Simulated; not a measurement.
**NH3 (ammonia), step by step**

Wanted: a series of 52 runs (HF/STO-3G, UHF/STO-3G, HF/3-21G, UHF/3-21G, HF/6-31G*, UHF/6-31G*, B3LYP/6-31G*, UB3LYP/6-31G*, and more) of H3N. 

The calculation is run with an electronic-structure code.

**The experiment to reproduce.**

From NIST CCCBDB, for the gas: vertical ionisation energy 10.82 eV; adiabatic ionisation energy 10.07 eV.

How close the calculation comes is told below.

### 1 Starting point

NH3: 4 atoms, total charge 0, spin state singlet. As SMILES, `N`. The coordinates come from a PBE0-D4/def2-TZVP relaxation. The run starts from this shape.

Bond lengths: N1–H2 1.013 Å, N1–H3 1.013 Å, N1–H4 1.013 Å. Angles: H2–N1–H3 107.1°, H2–N1–H4 107.1°, H3–N1–H4 107.1°.

### 2 A structure relaxation at HF/STO-3G (run 1)

Contents of input.yaml:

```yaml
crystal:
  periodic: [false, false, false]
  atoms:
    - symbol: "N"
      position_ang: [-0.069910, 0.249470, 0.110930]
    - symbol: H
      position_ang: [0.490470, -0.301820, 0.749180]
    - symbol: H
      position_ang: [-0.887480, -0.301940, -0.118910]
    - symbol: H
      position_ang: [0.466920, 0.354280, -0.741200]
basis:
  gaussian:
    orbitals: STO-3G
hamiltonian:
  xc: hf
relax:
  f_tol: 0.002
output: {orbitals: {seedname: orbitals}}
```

Command:

```
$ dft run input.yaml --threads 1 --pin off --max-ram 3480MiB --events-out events.jsonl --progress --plain --runs-dir runs
```

Standard output:

```text
Warning: RAYON_NUM_THREADS=1 ignored (pool sized by the plan → 1); use --threads N
The last accepted step is kept in runs//last_step.txt (removed where the run ends without a failure and the disk answers)
[... 37 lines left out ...]
Total energy: -1509.01884713 eV, -55.4554197825 hartree
[... 4 lines left out ...]
Dipole moment:     0.096871    -0.345704    -0.153718 e Å
```

Run time: 0.42 s. Hardware: 1 thread of Intel Xeon Platinum 8175M at 2.50GHz (Skylake/Cascade Lake), shared host.

Step by step:

```csv
step,energy from the first frame kept (eV),largest force (eV/Å)
1,0.0000,1.4749
2,-0.0327,0.5291
3,-0.0388,0.0692
4,-0.0389,0.0008
```

After the run. Bond lengths: N1–H2 1.033 Å, N1–H3 1.033 Å, N1–H4 1.033 Å. Angles: H2–N1–H3 104.2°, H2–N1–H4 104.2°, H3–N1–H4 104.2°.

### 3 Vibrational wavenumbers at HF/STO-3G (run 2)

Contents of molecule.yaml:

```yaml
crystal:
  periodic: [false, false, false]
  atoms:
    - symbol: N
      position_ang: [-0.079248, 0.282809, 0.125753]
    - symbol: H
      position_ang: [0.493711, -0.312999, 0.744469]
    - symbol: H
      position_ang: [-0.884628, -0.313119, -0.123869]
    - symbol: H
      position_ang: [0.470164, 0.343299, -0.746352]
basis:
  gaussian:
    orbitals: STO-3G
magnetization:
  spin_polarized: false
  initial_magnetization: 0
hamiltonian:
  xc: hf
phonons:
  temperatures: {t_min: 298.15, t_max: 298.15, t_step: 1}
```

Command:

```
$ dft run molecule.yaml --threads 1 --pin off --max-ram 3480MiB --events-out events.jsonl --progress --plain --runs-dir runs
```

Standard output:

```text
Warning: RAYON_NUM_THREADS=1 ignored (pool sized by the plan → 1); use --threads N
[... 86 lines left out ...]
Total energy: -1509.01884714 eV, -55.4554197825 hartree
[... 4 lines left out ...]
Dipole moment:     0.096871    -0.345704    -0.153718 e Å
Vibrations: 1411.55 2076.11 2076.12 3833.09 4107.97 4108.01 cm⁻¹, zero-point energy 1.091858 eV
```

It took 0.77 s on 1 thread of Intel Xeon Platinum 8175M at 2.50GHz (Skylake/Cascade Lake), shared host.

Runs 3 to 6 aren't shown in full; the table further down has their settings and results.

### 4 The doublet cation: the energy at UHF/3-21G (run 7)

Contents of in.yaml:

```yaml
crystal:
  periodic: [false, false, false]
  atoms:
    - {symbol: N, position_ang: [-0.052532, 0.187471, 0.083360]}
    - {symbol: H, position_ang: [0.495479, -0.286215, 0.776561]}
    - {symbol: H, position_ang: [-0.914340, -0.286338, -0.111610]}
    - {symbol: H, position_ang: [0.471394, 0.385072, -0.748311]}
basis:
  gaussian: {orbitals: 3-21G.json}
total_charge: 1
magnetization: {spin_polarized: true, initial_magnetization: 1}
hamiltonian: {xc: hf}
```

The basis set 3-21G is read from a file made from the Basis Set Exchange's data (not shown).

Command:

```
$ dft run in.yaml --threads 1 --pin off --max-ram 3480MiB --events-out events.jsonl --progress --plain --runs-dir runs
```

Standard output:

```text
Warning: RAYON_NUM_THREADS=1 ignored (pool sized by the plan → 1); use --threads N
Functional definition: HF
  name "HF"
  exchange = exact_x
  correlation = 0
188 factors; integrals over basis functions are off by at most 1.2e-3 eV
mean field evaluation 1: about -1510.5810 eV, gradient 1.8e1 eV
mean field evaluation 2: about -1510.5750 eV, gradient 1.8e1 eV
mean field evaluation 4: about -1511.8318 eV, gradient 9.7e-1 eV
mean field evaluation 8: about -1511.8425 eV, gradient 1.1e-4 eV
mean field -1511.84254929 eV, -55.5591889228 hartree, gradient 1.4e-5 eV, S^2 0.757046; 0 other end points of the search recorded, 0 dependent functions left out
reference -1511.84254929 eV, -55.5591889228 hartree; 5, 4 occupied and 10, 11 virtual orbitals, 188 factors
Total energy: -1511.84254929 eV, -55.5591889228 hartree
```

Run time: 0.08 s. Hardware: 1 thread of Intel Xeon Platinum 8175M at 2.50GHz (Skylake/Cascade Lake), shared host.

Runs 8 to 51 aren't shown in full; the table further down has their settings and results.

### 5 The doublet cation: a structure relaxation at UCCSD(T)/cc-pVDZ (run 52)

Contents of in.yaml:

```yaml
crystal:
  periodic: [false, false, false]
  atoms:
    - {symbol: N, position_ang: [-0.080449, 0.287095, 0.127659]}
    - {symbol: H, position_ang: [0.489761, -0.312391, 0.736512]}
    - {symbol: H, position_ang: [-0.875746, -0.312510, -0.123742]}
    - {symbol: H, position_ang: [0.466433, 0.337796, -0.740429]}
basis:
  gaussian: {orbitals: cc-pVDZ}
total_charge: 1
magnetization: {spin_polarized: true, initial_magnetization: 1}
correlation: {method: ccsd_t}
accuracy: high
scf: {omitted_lower_state_checks: [cluster_reference]}
relax: {}
```

Command:

```
$ dft run in.yaml --threads 1 --pin off --max-ram 3480MiB --events-out events.jsonl --progress --plain --runs-dir runs
```

Standard output:

```text
Warning: RAYON_NUM_THREADS=1 ignored (pool sized by the plan → 1); use --threads N
[... 1 set-up line as earlier in the session ...]
[... 69 lines left out ...]
1 core orbitals not correlated: weight in the atoms' cores, before any rotation towards them, 1.000 or more for the frozen orbitals, at most 0.000 for the correlated occupied ones
[... 80 lines left out ...]
1 core orbitals not correlated: weight in the atoms' cores, before any rotation towards them, 1.000 or more for the frozen orbitals, at most 0.000 for the correlated occupied ones
[... 54 lines left out ...]
Dipole moment:     0.000033    -0.000117    -0.000052 e Å
Checks for a lower state left out: cluster_reference
```

Run time: 13 s. Hardware: 1 thread of Intel Xeon Platinum 8175M at 2.50GHz (Skylake/Cascade Lake), shared host; peak memory 0.15 GiB.

Steps, from the record of the run:

```csv
step,energy from the first frame kept (eV),largest force (eV/Å)
1,0.0000,4.0605
2,-0.6994,2.5292
3,-0.6330,3.4477
4,-0.8837,1.1182
5,-0.9561,0.0670
6,-0.9565,0.0020
```

After the run. Bond lengths: N1–H2 1.034 Å, N1–H3 1.034 Å, N1–H4 1.034 Å. Angles: H2–N1–H3 120.0°, H2–N1–H4 120.0°, H3–N1–H4 120.0°.

### 6 The series

```csv
run,level,task,walk f tol,partner,energy (Eh),dipole moment (D),wall time
1,HF/STO-3G,optimise,0.002,base,-55.455420,1.88,0.42 s
2,HF/STO-3G,frequencies,–,base,-55.455420,1.88,0.77 s
3,UHF/STO-3G,energy,–,cation,-55.169259,–,0.06 s
4,UHF/STO-3G,optimise,–,cation,-55.207013,–,0.75 s
5,HF/3-21G,optimise,0.002,base,-55.872198,1.75,0.65 s
6,HF/3-21G,frequencies,–,base,-55.872198,1.75,1.1 s
7,UHF/3-21G,energy,–,cation,-55.559189,–,0.08 s
8,UHF/3-21G,optimise,–,cation,-55.576260,–,0.73 s
9,HF/6-31G* (Cartesian functions),optimise,0.002,base,-56.184357,1.92,0.93 s
10,HF/6-31G* (Cartesian functions),frequencies,–,base,-56.184357,1.92,1.6 s
11,UHF/6-31G* (Cartesian functions),energy,–,cation,-55.844145,–,0.12 s
12,UHF/6-31G* (Cartesian functions),optimise,–,cation,-55.873237,–,0.99 s
13,B3LYP/6-31G* (Cartesian functions),optimise,0.002,base,-56.547950,1.91,2 s
14,B3LYP/6-31G* (Cartesian functions),frequencies,–,base,-56.547950,1.91,4.2 s
15,UB3LYP/6-31G* (Cartesian functions),energy,–,cation,-56.153121,–,0.44 s
16,UB3LYP/6-31G* (Cartesian functions),optimise,–,cation,-56.184380,–,4.2 s
17,PBE/def2-SVP,optimise,0.002,base,-56.433130,1.78,2.2 s
18,PBE/def2-SVP,frequencies,–,base,-56.433130,1.78,3.9 s
19,UPBE/def2-SVP,energy,–,cation,-56.037088,–,0.44 s
20,UPBE/def2-SVP,optimise,–,cation,-56.069957,–,3.6 s
21,MP2/6-31G* (Cartesian functions),optimise,0.002,base,-56.354212,1.97,0.97 s
22,MP2/6-31G* (Cartesian functions),frequencies,–,base,-56.354212,1.97,2.1 s
23,UMP2/6-31G* (Cartesian functions),energy,–,cation,-55.973605,–,0.12 s
24,UMP2/6-31G* (Cartesian functions),optimise,–,cation,-56.003905,–,1.5 s
25,SVWN5/def2-TZVP,optimise,0.002,base,-56.100823,1.71,1.6 s
26,SVWN5/def2-TZVP,frequencies,–,base,-56.100823,1.71,3.6 s
27,USVWN5/def2-TZVP,energy,–,cation,-55.693116,–,0.42 s
28,USVWN5/def2-TZVP,optimise,–,cation,-55.718178,–,2.7 s
29,wB97M-V/def2-TZVPD,optimise,0.002,base,-56.550149,1.52,8.1 s
30,wB97M-V/def2-TZVPD,frequencies,–,base,-56.550149,1.52,21 s
31,HF/cc-pVTZ,optimise,0.002,base,-56.218288,1.60,1.9 s
32,HF/cc-pVTZ,frequencies,–,base,-56.218288,1.60,3.6 s
33,UHF/cc-pVTZ,energy,–,cation,-55.876959,–,0.24 s
34,UHF/cc-pVTZ,optimise,–,cation,-55.903707,–,1.9 s
35,B3LYP-D4/def2-TZVP,optimise,0.002,base,-56.586345,1.67,2.8 s
36,B3LYP-D4/def2-TZVP,frequencies,–,base,-56.586345,1.67,6.3 s
37,UB3LYP-D4/def2-TZVP,energy,–,cation,-56.186006,–,0.77 s
38,UB3LYP-D4/def2-TZVP,optimise,–,cation,-56.212579,–,5.1 s
39,CCSD/cc-pVDZ,optimise,0.002,base,-56.398840,1.74,4.5 s
40,CCSD/cc-pVDZ,frequencies,–,base,-56.398840,1.74,13 s
41,UCCSD/cc-pVDZ,energy,–,cation,-56.013487,–,0.79 s
42,UCCSD/cc-pVDZ,optimise,–,cation,-56.047949,–,9.9 s
43,PBE0/aug-cc-pVTZ,optimise,0.002,base,-56.515738,1.51,6.3 s
44,PBE0/aug-cc-pVTZ,frequencies,–,base,-56.515738,1.51,15 s
45,BLYP/cc-pVTZ,optimise,0.002,base,-56.557114,1.57,4.5 s
46,BLYP/cc-pVTZ,frequencies,–,base,-56.557114,1.57,9 s
47,UBLYP/cc-pVTZ,energy,–,cation,-56.158765,–,1.2 s
48,UBLYP/cc-pVTZ,optimise,–,cation,-56.188492,–,6.6 s
49,CCSD(T)/cc-pVDZ,optimise,0.002,base,-56.402802,1.74,4.8 s
50,CCSD(T)/cc-pVDZ,frequencies,–,base,-56.402802,1.74,13 s
51,UCCSD(T)/cc-pVDZ,energy,–,cation,-56.015266,–,1.4 s
52,UCCSD(T)/cc-pVDZ,optimise,–,cation,-56.050419,–,13 s
```

### 7 Summary of results

| quantity | value |
| --- | --- |
| doublet cation, run 52: total energy at the end | -56.05042 Eh |
| doublet cation, run 52: correlation energy (1 core orbital frozen) | -165.7 mEh |
| doublet cation, run 52: (T) correction | -2.47 mEh |
| doublet cation, run 52: ⟨S²⟩ of the reference determinant | 0.761 |
| doublet cation, run 52: T1 diagnostic | 0.007 |
| vertical ionisation energy (to the doublet cation), HF/6-31G* | 9.258 eV |
| vertical ionisation energy (to the doublet cation), B3LYP/6-31G* | 10.744 eV |
| vertical ionisation energy (to the doublet cation), CCSD/cc-pVDZ | 10.486 eV |
| vertical ionisation energy (to the doublet cation), BLYP/cc-pVTZ | 10.840 eV |
| adiabatic ionisation energy (to the doublet cation, no zero-point term), HF/3-21G | 8.053 eV |
| adiabatic ionisation energy (to the doublet cation, no zero-point term), HF/6-31G* | 8.466 eV |
| adiabatic ionisation energy (to the doublet cation, no zero-point term), MP2/6-31G* | 9.532 eV |
| adiabatic ionisation energy (to the doublet cation, no zero-point term), CCSD/cc-pVDZ | 9.548 eV |

At HF/6-31G*: the vertical ionisation energy comes to 9.26 eV (213 kcal/mol). The measured vertical value is 10.82 eV (NIST CCCBDB): this level is 1.56 eV (14 %) too low. At B3LYP/6-31G*: removing an electron at fixed nuclei costs 10.74 eV (248 kcal/mol). The measured vertical value is 10.82 eV (NIST CCCBDB): this level is 0.08 eV (0.7 %) too low. At CCSD/cc-pVDZ: removing an electron at fixed nuclei costs 10.49 eV (242 kcal/mol). The measured vertical value is 10.82 eV (NIST CCCBDB): this level is 0.33 eV (3 %) too low. Totals of different functionals can't be ranked against each other. In runs 1, 2, 3, 4 the basis is minimal, so the values are rough. All runs together took 3.3 min, the longest 21 s.
